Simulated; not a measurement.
In r²SCAN+D4 in a plane-wave PAW code, Y in the hcp (Mg type) structure (P6_3/mmc) relaxes to a = 3.676 Å, c = 5.676 Å. Y has 12 nearest neighbours from 3.54 Å (anticuboctahedral).

Electronic character: metallic (no gap).

Measured, for comparison: V (Å³/atom) 32.95 [static lattice; 0 K; as given in K. Lejaeghere, V. Van Speybroeck, G. Van Oost et al., Critical reviews in solid state and materials sciences (2013), arXiv:1204.2733] against 33.22. The calculation is for a static lattice.

The cell was relaxed with r²SCAN+D4 under the symmetry of its start. No spin polarisation was allowed. The pairwise dispersion correction was not fitted to metals. Axis ratios of metals converge slowly with the k-mesh, so a and c are less sure than the volume. Scalar-relativistic: spin–orbit coupling is off unless named, which matters more the heavier the elements.

Potentials: the later of the program's two PAW sets.
